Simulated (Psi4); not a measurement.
CH4, charge -1, doublet, at the geometry of the source list (a state made from the parent by changing its charge; the spin is typed, not shown lowest) (a gas-phase anion, which may not be bound at this level); R2SCAN/cc-pVDZ (Psi4).

Input for Psi4:
```
memory 2 GB

molecule {
-1 2
C    -0.00000000   -0.00000000    0.00000000
H    -0.70640000   -0.28200000   -0.76870000
H     0.11510000    1.07520000    0.00700000
H    -0.36470000   -0.32970000    0.96310000
H     0.95600000   -0.46350000   -0.20140000
}

set {
  basis cc-pvdz
  reference uks
}

energy('r2scan')
print_variables()
```

It wrote (shortened):

```
   => Loading Basis Set <=

    Name: CC-PVDZ
    Role: ORBITAL
    Keyword: BASIS

         ---------------------------------------------------------
                                   SCF
               by Justin Turney, Rob Parrish, Andy Simmonett
                          and Daniel G. A. Smith
                              UKS Reference
         ---------------------------------------------------------

  ==> Geometry <==

    Molecular point group: c1
    Full point group: C1

    Geometry (in Angstrom), charge = -1, multiplicity = 2:

       Center              X                  Y                   Z               Mass
    ------------   -----------------  -----------------  -----------------  -----------------
         C            0.000000000000     0.000000000000     0.000000000000    12.000000000000
         H           -0.706400000000    -0.282000000000    -0.768700000000     1.007825032230
         H            0.115100000000     1.075200000000     0.007000000000     1.007825032230
         H           -0.364700000000    -0.329700000000     0.963100000000     1.007825032230
         H            0.956000000000    -0.463500000000    -0.201400000000     1.007825032230

  Running in c1 symmetry.

  Rotational constants: A =      5.36444  B =      5.36411  C =      5.36387 [cm^-1]
  Rotational constants: A = 160821.82490  B = 160812.08140  C = 160804.88965 [MHz]
  Nuclear repulsion =   13.542709831428748

  Charge       = -1
  Multiplicity = 2
  Electrons    = 11
  Nalpha       = 6
  Nbeta        = 5

  ==> Algorithm <==

  SCF Algorithm Type is DF.
  DIIS enabled.
  MOM disabled.
  Fractional occupation disabled.
  Guess Type is SAD.
  Energy threshold   = 1.00e-06
  Density threshold  = 1.00e-06
  Integral threshold = 1.00e-12

  ==> Primary Basis <==

  Basis Set: CC-PVDZ
    Blend: CC-PVDZ
    Number of shells: 18
    Number of basis functions: 34
    Number of Cartesian functions: 35
    Spherical Harmonics?: true
    Max angular momentum: 2

  ==> DFT Potential <==

   => LibXC <=

    Version 7.1.2
    S. Lehtola, C. Steigemann, M. J. T. Oliveira, and M. A. L. Marques,  SoftwareX 7, 1–5 (2018) (10.1016/j.softx.2017.11.002)

   => Composite Functional: R2SCAN <=

    r2SCAN Meta-GGA XC Functional  (0.1021/acs.jpclett.0c02405)
    J. W. Furness, A. D. Kaplan, J. Ning, J. P. Perdew, J. Sun  J. Phys. Chem. Lett.  11, 8208–8215, 2020

    Deriv               =              1
    GGA                 =           TRUE
[...]
      Ntotal   =   10.9999989209 ; deviation = -1.079e-06

   @Spin Contamination Metric:   3.522166560E-03
   @S^2 Expected:                7.500000000E-01
   @S^2 Observed:                7.535221666E-01
   @S   Expected:                5.000000000E-01
   @S   Observed:                5.000000000E-01

    Orbital Energies [Eh]
    ---------------------

    Alpha Occupied:

[...]
    Alpha Virtual:

[...]
      34A      2.771251

    Beta Occupied:

[...]
    Beta Virtual:

[...]
    Final Occupation by Irrep:
              A
    DOCC [     5 ]
    SOCC [     1 ]
    NA   [     6 ]
    NB   [     5 ]

  @DF-UKS Final Energy:   -40.32833929687257

   => Energetics <=

    Nuclear Repulsion Energy =             13.5427098314287484
    One-Electron Energy =                 -82.3516070538364602
    Two-Electron Energy =                  35.5451366974658356
    DFT Exchange-Correlation Energy =      -7.0645787719307007
    Empirical Dispersion Energy =           0.0000000000000000
    VV10 Nonlocal Energy =                  0.0000000000000000
    Total Energy =                        -40.3283392968725707

  UHF NO Occupations:
  HONO-2 :    4  A 1.9994354
  HONO-1 :    5  A 1.9994352
  HONO-0 :    6  A 1.0000000
  LUNO+0 :    7  A 0.0005648
  LUNO+1 :    8  A 0.0005646
  LUNO+2 :    9  A 0.0005646
  LUNO+3 :   10  A 0.0000676

Computation Completed

Properties will be evaluated at   0.000000,   0.000000,   0.000000 [a0]

Properties computed using the SCF density matrix

 Multipole Moments:

 ------------------------------------------------------------------------------------
     Multipole            Electronic (a.u.)      Nuclear  (a.u.)        Total (a.u.)
 ------------------------------------------------------------------------------------

 L = 1.  Multiply by 2.5417464519 to convert [e a0] to [Debye]
 Dipole X            :          0.0000413           -0.0000000            0.0000413
 Dipole Y            :         -0.0000339           -0.0000000           -0.0000339
 Dipole Z            :         -0.0000205           -0.0000000           -0.0000205
 Magnitude           :                                                    0.0000572

 ------------------------------------------------------------------------------------

  Variable Map:
  ----------------------------------------------------------------------------
[...]
  Array Variable Map:
  ----------------------------------------------------------------------------
[...]
[...]
```
